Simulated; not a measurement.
Data:

Sb₂Pt:
```
CELL_PARAMETERS angstrom
      6.55309     0.00000     0.00000
      0.00000     6.55309     0.00000
      0.00000     0.00000     6.55309
ATOMIC_POSITIONS crystal
  Pt 0.00000 0.00000 0.00000
  Pt 0.50000 0.00000 0.50000
  Pt 0.50000 0.50000 0.00000
  Pt 0.00000 0.50000 0.50000
  Sb 0.37494 0.37494 0.37494
  Sb 0.12506 0.62506 0.87494
  Sb 0.87494 0.12506 0.62506
  Sb 0.62506 0.87494 0.12506
  Sb 0.62506 0.62506 0.62506
  Sb 0.87494 0.37494 0.12506
  Sb 0.12506 0.87494 0.37494
  Sb 0.37494 0.12506 0.87494
```

This is the PBE-relaxed structure.

Problem. All from DFT-PBE with PAW potentials, unless another level is named. Estimate the highest zone-centre frequency.

Solution. 185 cm^-1.

Problem. Give the Debye temperature from the elastic constants.

Solution. 265 K.

Problem. What about the elastic constants (relaxed ions, GPa)?

Solution. C11 = 206, C12 = 53.1, C44 = 42.8.

Space group Pa-3. The cell was relaxed with PBE under the symmetry of its start. No spin polarisation was allowed. The measured gap is 0.11 eV (0 K or low temperature; as given in Y. Saeed, N. Singh, D. Parker et al., Journal of Applied Physics (2013), arXiv:1402.4256), which this level misses. As this level gives no gap, shear constants depend on the k-mesh and smearing (Fermi–Dirac, 0.1 eV here). As this level gives no gap, phonon frequencies hold no LO–TO term and depend on the k-mesh and smearing (Fermi–Dirac, 0.1 eV here). Spin–orbit coupling is left out wherever it is not named.

Potentials: the later of the program's two PAW sets.
